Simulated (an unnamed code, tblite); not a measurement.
# The cluster Mg2Si2−: spin-state energies by level

Aim: set other spin states of the cluster Mg2Si2− against its doublet, on many levels of theory.

Method: as each input shows; program: unnamed code, Gaussian basis.

Levels to be run: quartet, relaxed (GFN1-xTB, GFN2-xTB, PBE0-D4/def2-TZVPD, PBE-D4/def2-TZVPD, r2SCAN-D4/def2-TZVPD, PBE-QIDH/def2-TZVPD, HF/def2-TZVPD, revPBE-D4/def2-TZVPD, r2SCANh-D4/def2-TZVPD, LC-ωPBE/def2-TZVPD, CCSD(T)/def2-TZVPPD, MP2/def2-TZVPD, RPA/def2-TZVPD); the doublet's energies come from earlier runs.

## Step 1: The structure

The doublet was relaxed beforehand with r2SCAN-D4/def2-TZVPD. At that level it is the lowest of the isomers that a small search found.

4 atoms, charge -1, spin multiplicity 2.

Atoms are counted from 1 here; the program's logs count them from 0.

Bond lengths: Mg1–Si3 2.601 Å, Mg1–Si4 2.601 Å, Mg2–Si3 2.618 Å, Mg2–Si4 2.617 Å, Si3–Si4 2.304 Å. Angles: Si3–Mg1–Si4 52.6°, Si3–Mg2–Si4 52.2°, Mg1–Si3–Mg2 127.6°, Mg1–Si3–Si4 63.7°, Mg2–Si3–Si4 63.9°, Mg1–Si4–Mg2 127.6°, Mg1–Si4–Si3 63.7°, Mg2–Si4–Si3 63.9°.

As a file:

```xyz
4
Mg2Si2
Mg   -0.92457    1.91889   -0.96143
Mg    0.92791   -1.92651    0.96502
Si    0.98076    0.19102   -0.57339
Si   -0.98409   -0.18339    0.56979
```

The ion is computed in the gas phase, without counter-ions or solvent.

## Step 2: Relaxing the quartet

in.yaml

```yaml
crystal:
  periodic: [false, false, false]
  atoms:
    - {symbol: Mg, position_ang: [-0.924572, 1.918894, -0.961426]}
    - {symbol: Mg, position_ang: [0.927909, -1.926512, 0.965019]}
    - {symbol: Si, position_ang: [0.980758, 0.191020, -0.573395]}
    - {symbol: Si, position_ang: [-0.984094, -0.183392, 0.569792]}
basis:
  gaussian: {orbitals: def2-TZVPD}
total_charge: -1
magnetization: {spin_polarized: true, initial_magnetization: 3}
hamiltonian: {xc: r2scan, dispersion: d4}
scf: {lower_state_search: "off"}
output: {orbitals: {seedname: orbitals}}
relax: {f_tol: 0.02, max_steps: 100}
```

The run is started by

```
$ dft run in.yaml --threads 4 --pin off --events-out ev --progress --plain --max-ram 3916MiB
```

Standard output, cut to the lines that bear on the results:

```text
Functional definition: r2SCAN
  name "r2SCAN"
  cite "Furness, Kaplan, Ning, Perdew & Sun, J. Phys. Chem. Lett. 11, 8208 (2020) doi:10.1021/acs.jpclett.0c02405"
  cite "Furness, Kaplan, Ning, Perdew & Sun, J. Phys. Chem. Lett. 11, 9248 (2020) doi:10.1021/acs.jpclett.0c03077"
  parent r2scan
[...]
1166 factors; their error is unknown
[...]
mean field -26640.96032550 eV, -979.0372340708 hartree, gradient 6.0e-6 eV, S^2 3.761799; 0 other end points of the search recorded, 0 dependent functions left out
[...]
reference -26640.96036504 eV, -979.0372355236 hartree; 28, 25 occupied and 128, 131 virtual orbitals, 1166 factors
relax step   1: F+E_penalty+E_count = -26640.99112387 eV  Δ(F+E_penalty+E_count) = +0.000e0 eV  max|allowed force component| = 4.236e-1 eV/Å  Δτ_max = 0.0000 Å  (18 SCF iters, accepted)
[...]
relax step   4: F+E_penalty+E_count = -26641.00369856 eV  Δ(F+E_penalty+E_count) = -1.990e-4 eV  max|allowed force component| = 1.110e-2 eV/Å  Δτ_max = 0.0200 Å  (25 SCF iters, accepted)
[...]
relax step   7: F+E_penalty+E_count = -26641.00497346 eV  Δ(F+E_penalty+E_count) = -3.807e-4 eV  max|allowed force component| = 1.067e-2 eV/Å  Δτ_max = 0.0077 Å  (26 SCF iters, accepted)
[...]
relax step  10: F+E_penalty+E_count = -26641.03303966 eV  Δ(F+E_penalty+E_count) = -1.087e-2 eV  max|allowed force component| = 1.902e-1 eV/Å  Δτ_max = 0.1950 Å  (28 SCF iters, accepted)
[...]
relax step  11: F+E_penalty+E_count = -26641.03960151 eV  Δ(F+E_penalty+E_count) = -6.562e-3 eV  max|allowed force component| = 8.325e-2 eV/Å  Δτ_max = 0.0342 Å  (24 SCF iters, accepted)
[...]
relax step  12: F+E_penalty+E_count = -26641.04007953 eV  Δ(F+E_penalty+E_count) = -4.780e-4 eV  max|allowed force component| = 2.853e-3 eV/Å  Δτ_max = 0.0070 Å  (26 SCF iters, accepted)
Total energy: -26641.04011665 eV, -979.0401663415 hartree
Atom 0 at    -1.018568     1.606655    -1.225210 Å, force     0.000575    -0.001204     0.000620 eV/Å
Atom 1 at     0.742646    -2.049816     0.605809 Å, force    -0.000784     0.002069    -0.000719 eV/Å
Atom 2 at     1.102481     0.405226    -0.251351 Å, force    -0.002643    -0.000990     0.001667 eV/Å
Atom 3 at    -0.826557     0.037944     0.870742 Å, force     0.002853     0.000125    -0.001568 eV/Å
Dipole moment:     0.007222     0.011449     0.016167 e Å
Checks for a lower state left out: stability, starts, cluster_reference, orbital_swaps, neighbouring_geometries, increment
```

It took 33 s on 4 threads of Arm Neoverse V2, shared host.

Step by step:

```csv
step,energy from step 1 (eV),largest force component (eV/Å)
1,0.0000,0.4236
2,-0.0111,0.1342
3,-0.0124,0.0098
4,-0.0126,0.0111
5,-0.0132,0.0096
6,-0.0135,0.0093
7,-0.0138,0.0107
8,-0.0182,0.0295
9,-0.0310,0.1197
10,-0.0419,0.1902
11,-0.0485,0.0833
12,-0.0490,0.0029
```

The force was under the threshold of 0.02 eV/Å already at step 3, but the program went on to step 12.

Close pairs (by a distance rule), those that changed most:

```csv
bond,before (Å),after (Å),change (Å)
Si3–Si4,2.304,2.262,-0.042
Mg1–Si3,2.601,2.625,+0.024
Mg1–Si4,2.601,2.625,+0.024
Mg2–Si4,2.617,2.625,+0.008
Mg2–Si3,2.618,2.625,+0.007
```

## Step 3: Quartet, first pass, PBE0-D4/def2-SVP

start.molden holds the orbitals of an earlier run on this state, given as this run's starting guess.

in.yaml

```yaml
crystal:
  periodic: [false, false, false]
  atoms:
    - {symbol: Mg, position_ang: [-1.018568, 1.606655, -1.225210]}
    - {symbol: Mg, position_ang: [0.742646, -2.049816, 0.605809]}
    - {symbol: Si, position_ang: [1.102481, 0.405226, -0.251351]}
    - {symbol: Si, position_ang: [-0.826557, 0.037944, 0.870742]}
basis:
  gaussian: {orbitals: def2-SVP, initial_orbitals: start.molden}
total_charge: -1
magnetization: {spin_polarized: true, initial_magnetization: 3}
hamiltonian: {xc: pbe0, dispersion: d4}
output: {orbitals: {seedname: orbitals}}
```

Same command.

Standard output, cut to the lines that bear on the results:

```text
Functional definition: PBE0
  name "PBE0"
  cite "Adamo & Barone, J. Chem. Phys. 110, 6158 (1999) doi:10.1063/1.478522"
  cite "Perdew, Burke & Ernzerhof, Phys. Rev. Lett. 77, 3865 (1996) doi:10.1103/PhysRevLett.77.3865"
  parent pbe
[...]
620 factors; integrals over basis functions are off by at most 8.3e-4 eV
[...]
mean field -26622.26700810 eV, -978.3502673270 hartree, gradient 3.7e-5 eV, S^2 3.760281; 7 other end points of the search recorded, 0 dependent functions left out
reference -26622.26703714 eV, -978.3502683941 hartree; 28, 25 occupied and 44, 47 virtual orbitals, 620 factors
Total energy: -26622.41213789 eV, -978.3556007484 hartree
```

It took 3 s on 4 threads of Arm Neoverse V2, shared host.

Report: HOMO -0.52 eV, LUMO 1.23 eV (over both spins); ⟨S²⟩ 3.760 (pure: 3.75).

## Step 4: Quartet, GFN1-xTB

Tight binding, by tblite at 300 K electronic temperature and without a spin-polarisation term:

```python
tblite.interface.Calculator('GFN1-xTB', numbers, positions, charge=-1, uhf=3).singlepoint()
```

Energy -140.9310 eV.

## Step 5: Quartet, GFN2-xTB

Tight binding, by tblite at 300 K electronic temperature and without a spin-polarisation term:

```python
tblite.interface.Calculator('GFN2-xTB', numbers, positions, charge=-1, uhf=3).singlepoint()
```

Energy -119.7590 eV.

## Step 6: Quartet, PBE0-D4/def2-TZVPD

Changes to in.yaml since step 3:

```diff
@@ -8,3 +8,3 @@
 basis:
-  gaussian: {orbitals: def2-SVP, initial_orbitals: start.molden}
+  gaussian: {orbitals: def2-TZVPD, initial_orbitals: start.molden}
 total_charge: -1
@@ -12,2 +12,3 @@
 hamiltonian: {xc: pbe0, dispersion: d4}
+scf: {omitted_lower_state_checks: [starts]}
 output: {orbitals: {seedname: orbitals}}
```

Launched as before.

Standard output:

```text
Functional definition: PBE0
  name "PBE0"
  cite "Adamo & Barone, J. Chem. Phys. 110, 6158 (1999) doi:10.1063/1.478522"
  cite "Perdew, Burke & Ernzerhof, Phys. Rev. Lett. 77, 3865 (1996) doi:10.1103/PhysRevLett.77.3865"
  parent pbe
  parameter a = 0.25
  parameter kappa = 0.804
  parameter beta = 0.06672455060314922
  exchange = (1 - a)*pbe_x(kappa = kappa, mu = beta*pi^2/3) + a*exact_x
  correlation = pbe_c(beta = beta)
these checks for a lower state are left out or cut short: starts
1208 factors; their error is unknown
mean field evaluation 1: about -26629.8448 eV, gradient 7.5e1 eV
mean field evaluation 2: about -26631.4009 eV, gradient 2.1e0 eV
mean field evaluation 4: about -26631.5580 eV, gradient 1.0e-1 eV
mean field evaluation 8: about -26631.5582 eV, gradient 2.6e-5 eV
mean field -26631.55821758 eV, -978.6917129774 hartree, gradient 2.6e-5 eV, S^2 3.762376; 0 other end points of the search recorded, 0 dependent functions left out
reference -26631.55825100 eV, -978.6917142057 hartree; 28, 25 occupied and 128, 131 virtual orbitals, 1208 factors
Total energy: -26631.70335175 eV, -978.6970465600 hartree
Checks for a lower state left out: starts
```

Wall time 3.3 s (4 threads of Arm Neoverse V2, shared host).

From the report: HOMO -0.62 eV, LUMO 1.09 eV (over both spins); ⟨S²⟩ 3.762 (pure: 3.75).

## Step 7: Quartet, PBE-D4/def2-TZVPD

Changes to in.yaml since step 6:

```diff
@@ -11,3 +11,3 @@
 magnetization: {spin_polarized: true, initial_magnetization: 3}
-hamiltonian: {xc: pbe0, dispersion: d4}
+hamiltonian: {xc: pbe, dispersion: d4}
 scf: {omitted_lower_state_checks: [starts]}
```

Same command.

Standard output:

```text
Functional definition: PBE
  name "PBE"
  cite "Perdew, Burke & Ernzerhof, Phys. Rev. Lett. 77, 3865 (1996) doi:10.1103/PhysRevLett.77.3865"
  parent pbe
  parameter kappa = 0.804
  parameter beta = 0.06672455060314922
  exchange = pbe_x(kappa = kappa, mu = beta*pi^2/3)
  correlation = pbe_c(beta = beta)
these checks for a lower state are left out or cut short: starts
1166 factors; their error is unknown
mean field evaluation 1: about -26629.2623 eV, gradient 7.1e0 eV
mean field evaluation 2: about -26629.3419 eV, gradient 1.5e-1 eV
mean field evaluation 4: about -26629.3197 eV, gradient 7.1e-3 eV
mean field -26629.31974632 eV, -978.6094506761 hartree, gradient 2.1e-5 eV, S^2 3.757283; 0 other end points of the search recorded, 0 dependent functions left out
reference -26629.31979017 eV, -978.6094522875 hartree; 28, 25 occupied and 128, 131 virtual orbitals, 1166 factors
Total energy: -26629.49106607 eV, -978.6157465609 hartree
Checks for a lower state left out: starts
```

Run time: 2 s. Hardware: 4 threads of Arm Neoverse V2, shared host.

HOMO 0.07 eV, LUMO 0.47 eV (over both spins); ⟨S²⟩ 3.757 (pure: 3.75). Doubts: highest occupied level lies above zero.

## Step 8: Quartet, r2SCAN-D4/def2-TZVPD

Changes to in.yaml since step 7:

```diff
@@ -11,3 +11,3 @@
 magnetization: {spin_polarized: true, initial_magnetization: 3}
-hamiltonian: {xc: pbe, dispersion: d4}
+hamiltonian: {xc: r2scan, dispersion: d4}
 scf: {omitted_lower_state_checks: [starts]}
```

The command is unchanged.

Standard output:

```text
Functional definition: r2SCAN
  name "r2SCAN"
  cite "Furness, Kaplan, Ning, Perdew & Sun, J. Phys. Chem. Lett. 11, 8208 (2020) doi:10.1021/acs.jpclett.0c02405"
  cite "Furness, Kaplan, Ning, Perdew & Sun, J. Phys. Chem. Lett. 11, 9248 (2020) doi:10.1021/acs.jpclett.0c03077"
  parent r2scan
  parameter k0 = 0.174
  parameter k1 = 0.065
  parameter a1 = 4.9479
  exchange = r2scan_x(k0 = k0, k1 = k1, a1 = a1)
  correlation = r2scan_c
these checks for a lower state are left out or cut short: starts
1166 factors; their error is unknown
mean field evaluation 1: about -26640.9896 eV, gradient 5.1e0 eV
mean field evaluation 2: about -26641.0330 eV, gradient 9.3e-2 eV
mean field evaluation 4: about -26641.0091 eV, gradient 1.9e-3 eV
mean field -26641.00913334 eV, -979.0390277256 hartree, gradient 1.5e-5 eV, S^2 3.764353; 0 other end points of the search recorded, 0 dependent functions left out
reference -26641.00917046 eV, -979.0390290899 hartree; 28, 25 occupied and 128, 131 virtual orbitals, 1166 factors
Total energy: -26641.04011665 eV, -979.0401663414 hartree
Checks for a lower state left out: starts
```

Run time: 5.5 s. Hardware: 4 threads of Arm Neoverse V2, shared host.

From the report: HOMO -0.09 eV, LUMO 0.83 eV (over both spins); ⟨S²⟩ 3.764 (pure: 3.75).

## Step 9: Quartet, PBE-QIDH/def2-TZVPD

Changes to in.yaml since step 8:

```diff
@@ -11,4 +11,3 @@
 magnetization: {spin_polarized: true, initial_magnetization: 3}
-hamiltonian: {xc: r2scan, dispersion: d4}
+hamiltonian: {xc: {name: PBE-QIDH}}
 scf: {omitted_lower_state_checks: [starts]}
-output: {orbitals: {seedname: orbitals}}
```

Same command.

Standard output, cut to the lines that bear on the results:

```text
Functional definition: PBE-QIDH
  name "PBE-QIDH"
  cite "Brémond, Sancho-García, Pérez-Jiménez & Adamo, J. Chem. Phys. 141, 031101 (2014) doi:10.1063/1.4890314"
  cite "Perdew, Burke & Ernzerhof, Phys. Rev. Lett. 77, 3865 (1996) doi:10.1103/PhysRevLett.77.3865"
[...]
1136 factors; integrals over basis functions are off by at most 8.5e-4 eV
[...]
mean field -26618.57845035 eV, -978.2147153297 hartree, gradient 3.5e-6 eV, S^2 3.777930; 0 other end points of the search recorded, 0 dependent functions left out
12 core orbitals not correlated: weight in the atoms' cores, before any rotation towards them, 1.000 or more for the frozen orbitals, at most 0.000 for the correlated occupied ones
reference -26618.57846405 eV, -978.2147158334 hartree; 16, 13 occupied and 128, 131 virtual orbitals, 1136 factors
second order -18.40300897 eV of doubles, -0.00000000 eV of singles
Total energy: -26624.71280037 eV, -978.4401485352 hartree
Checks for a lower state left out: starts
```

Wall time 4.7 s (4 threads of Arm Neoverse V2, shared host).

⟨S²⟩ 3.778 (pure: 3.75).

## Step 10: Quartet, HF/def2-TZVPD

Changes to in.yaml since step 9:

```diff
@@ -11,3 +11,4 @@
 magnetization: {spin_polarized: true, initial_magnetization: 3}
-hamiltonian: {xc: {name: PBE-QIDH}}
+hamiltonian: {xc: hf}
 scf: {omitted_lower_state_checks: [starts]}
+output: {orbitals: {seedname: orbitals}}
```

Launched as before.

Standard output:

```text
Functional definition: HF
  name "HF"
  cite "Fock, Z. Phys. 61, 126 (1930) doi:10.1007/BF01340294"
  parent pbe
  exchange = exact_x
  correlation = 0
these checks for a lower state are left out or cut short: starts
1356 factors; their error is unknown
mean field evaluation 1: about -26586.1154 eV, gradient 2.0e1 eV
mean field evaluation 2: about -26586.6890 eV, gradient 9.3e-1 eV
mean field evaluation 4: about -26586.7283 eV, gradient 4.4e-4 eV
mean field evaluation 8: about -26587.1816 eV, gradient 1.4e-5 eV
mean field evaluation 16: about -26587.1827 eV, gradient 1.0e-1 eV
mean field evaluation 32: about -26587.1831 eV, gradient 1.8e-6 eV
mean field -26587.18311490 eV, -977.0609580324 hartree, gradient 1.9e-6 eV, S^2 3.862506; 1 other end points of the search recorded, 0 dependent functions left out
reference -26587.18311490 eV, -977.0609580324 hartree; 28, 25 occupied and 128, 131 virtual orbitals, 1356 factors
Total energy: -26587.18311490 eV, -977.0609580324 hartree
Checks for a lower state left out: starts
```

It took 5.5 s on 4 threads of Arm Neoverse V2, shared host; peak memory 0.66 GiB.

HOMO -2.31 eV, LUMO 3.51 eV (over both spins); ⟨S²⟩ 3.863 (pure: 3.75); the next solution that the search met lies 0.001 eV higher.

## Step 11: Quartet, revPBE-D4/def2-TZVPD

Changes to in.yaml since step 10:

```diff
@@ -11,3 +11,3 @@
 magnetization: {spin_polarized: true, initial_magnetization: 3}
-hamiltonian: {xc: hf}
+hamiltonian: {xc: {name: revPBE}, dispersion: d4}
 scf: {omitted_lower_state_checks: [starts]}
```

Same command.

Standard output:

```text
Functional definition: revPBE
  name "revPBE"
  cite "Zhang & Yang, Phys. Rev. Lett. 80, 890 (1998) doi:10.1103/PhysRevLett.80.890"
  cite "Perdew, Burke & Ernzerhof, Phys. Rev. Lett. 77, 3865 (1996) doi:10.1103/PhysRevLett.77.3865"
  parameter kappa = 1.245
  parameter beta = 0.06672455060314922
  exchange = pbe_x(kappa = kappa, mu = beta*pi^2/3)
  correlation = pbe_c(beta = beta)
these checks for a lower state are left out or cut short: starts
1166 factors; their error is unknown
mean field evaluation 1: about -26638.3082 eV, gradient 5.7e0 eV
mean field evaluation 2: about -26638.3572 eV, gradient 1.0e-1 eV
mean field evaluation 4: about -26638.3340 eV, gradient 3.3e-3 eV
mean field -26638.33403001 eV, -978.9407194916 hartree, gradient 1.2e-5 eV, S^2 3.758193; 0 other end points of the search recorded, 0 dependent functions left out
reference -26638.33408450 eV, -978.9407214942 hartree; 28, 25 occupied and 128, 131 virtual orbitals, 1166 factors
Total energy: -26638.68730782 eV, -978.9537022115 hartree
Checks for a lower state left out: starts
```

Wall time 2.1 s (4 threads of Arm Neoverse V2, shared host).

HOMO 0.10 eV, LUMO 0.57 eV (over both spins); ⟨S²⟩ 3.758 (pure: 3.75). Doubts: highest occupied level lies above zero.

## Step 12: Quartet, r2SCANh-D4/def2-TZVPD

Changes to in.yaml since step 11:

```diff
@@ -11,3 +11,3 @@
 magnetization: {spin_polarized: true, initial_magnetization: 3}
-hamiltonian: {xc: {name: revPBE}, dispersion: d4}
+hamiltonian: {xc: {name: r2SCANh}, dispersion: d4}
 scf: {omitted_lower_state_checks: [starts]}
```

The command is unchanged.

Standard output, cut to the lines that bear on the results:

```text
Functional definition: r2SCANh
  name "r2SCANh"
  cite "Bursch, Neugebauer, Ehlert & Grimme, J. Chem. Phys. 156, 134105 (2022) doi:10.1063/5.0086040"
  cite "Furness, Kaplan, Ning, Perdew & Sun, J. Phys. Chem. Lett. 11, 8208 (2020) doi:10.1021/acs.jpclett.0c02405"
  cite "Furness, Kaplan, Ning, Perdew & Sun, J. Phys. Chem. Lett. 11, 9248 (2020) doi:10.1021/acs.jpclett.0c03077"
  parent r2scan
[...]
1166 factors; their error is unknown
[...]
mean field -26640.75828889 eV, -979.0298093623 hartree, gradient 1.8e-5 eV, S^2 3.765634; 0 other end points of the search recorded, 0 dependent functions left out
reference -26640.75832240 eV, -979.0298105937 hartree; 28, 25 occupied and 128, 131 virtual orbitals, 1166 factors
Total energy: -26640.79425159 eV, -979.0311309669 hartree
Checks for a lower state left out: starts
```

Run time: 6.5 s. Hardware: 4 threads of Arm Neoverse V2, shared host; peak memory 0.59 GiB.

Report: HOMO -0.35 eV, LUMO 0.99 eV (over both spins); ⟨S²⟩ 3.766 (pure: 3.75).

## Step 13: Quartet, LC-ωPBE/def2-TZVPD

Changes to in.yaml since step 12:

```diff
@@ -11,3 +11,3 @@
 magnetization: {spin_polarized: true, initial_magnetization: 3}
-hamiltonian: {xc: {name: r2SCANh}, dispersion: d4}
+hamiltonian: {xc: {name: LC-wPBE}}
 scf: {omitted_lower_state_checks: [starts]}
```

The command is unchanged.

Standard output, cut to the lines that bear on the results:

```text
Functional definition: LC-wPBE
  name "LC-wPBE"
  cite "Vydrov & Scuseria, J. Chem. Phys. 125, 234109 (2006) doi:10.1063/1.2409292"
  cite "Heyd & Scuseria, J. Chem. Phys. 120, 7274 (2004) doi:10.1063/1.1668634"
  cite "Ernzerhof & Perdew, J. Chem. Phys. 109, 3313 (1998) doi:10.1063/1.476928"
  cite "Perdew, Burke & Ernzerhof, Phys. Rev. Lett. 77, 3865 (1996) doi:10.1103/PhysRevLett.77.3865"
  parent pbe
[...]
1166 factors; their error is unknown
480 factors; integrals over basis functions are off by at most 4.1e-5 eV
[...]
mean field -26633.57960687 eV, -978.7659976640 hartree, gradient 2.3e-5 eV, S^2 3.776050; 0 other end points of the search recorded, 0 dependent functions left out
reference -26633.57960688 eV, -978.7659976641 hartree; 28, 25 occupied and 128, 131 virtual orbitals, 1166 factors
Total energy: -26633.57960688 eV, -978.7659976641 hartree
Checks for a lower state left out: starts
```

Run time: 6 s. Hardware: 4 threads of Arm Neoverse V2, shared host; peak memory 0.56 GiB.

Report: HOMO -2.61 eV, LUMO 2.70 eV (over both spins); ⟨S²⟩ 3.776 (pure: 3.75).

## Step 14: Quartet, CCSD(T)/def2-TZVPPD

Changes to in.yaml since step 13:

```diff
@@ -8,7 +8,7 @@
 basis:
-  gaussian: {orbitals: def2-TZVPD, initial_orbitals: start.molden}
+  gaussian: {orbitals: "def2-TZVPPD.json", initial_orbitals: start.molden}
 total_charge: -1
 magnetization: {spin_polarized: true, initial_magnetization: 3}
-hamiltonian: {xc: {name: LC-wPBE}}
-scf: {omitted_lower_state_checks: [starts]}
+correlation: {method: ccsd_t}
+scf: {omitted_lower_state_checks: [starts, cluster_reference]}
 output: {orbitals: {seedname: orbitals}}
```

The command is unchanged.

Standard output, cut to the lines that bear on the results:

```text
Functional definition: HF
  name "HF"
  cite "Fock, Z. Phys. 61, 126 (1930) doi:10.1007/BF01340294"
  parent pbe
[...]
1180 factors; integrals over basis functions are off by at most 8.4e-4 eV
[...]
mean field -26587.18501333 eV, -977.0610277986 hartree, gradient 1.8e-6 eV, S^2 3.863783; 0 other end points of the search recorded, 0 dependent functions left out
12 core orbitals not correlated: weight in the atoms' cores, before any rotation towards them, 1.000 or more for the frozen orbitals, at most 0.000 for the correlated occupied ones
reference -26587.18501333 eV, -977.0610277986 hartree; 16, 13 occupied and 138, 141 virtual orbitals, 1180 factors
second order -16.38707198 eV of doubles, -0.00000000 eV of singles
cycle   1  -16.67431850 eV  change   -2.9e-1 eV  update   1.2e-1
[...]
cycle  15  -17.20052958 eV  change    1.3e-5 eV  update   1.1e-5
perturbative correction -0.81224755 eV, -0.0298495469 hartree
Total energy: -26605.19779046 eV, -977.7229851486 hartree
Checks for a lower state left out: starts, cluster_reference
```

It took 98 s on 4 threads of Arm Neoverse V2, shared host; peak memory 3.4 GiB.

Report: Hartree-Fock HOMO -2.31 eV, LUMO 3.51 eV (over both spins); ⟨S²⟩ 3.864 (pure: 3.75); T1 0.029.

(Part 1 of 2 ends here.)
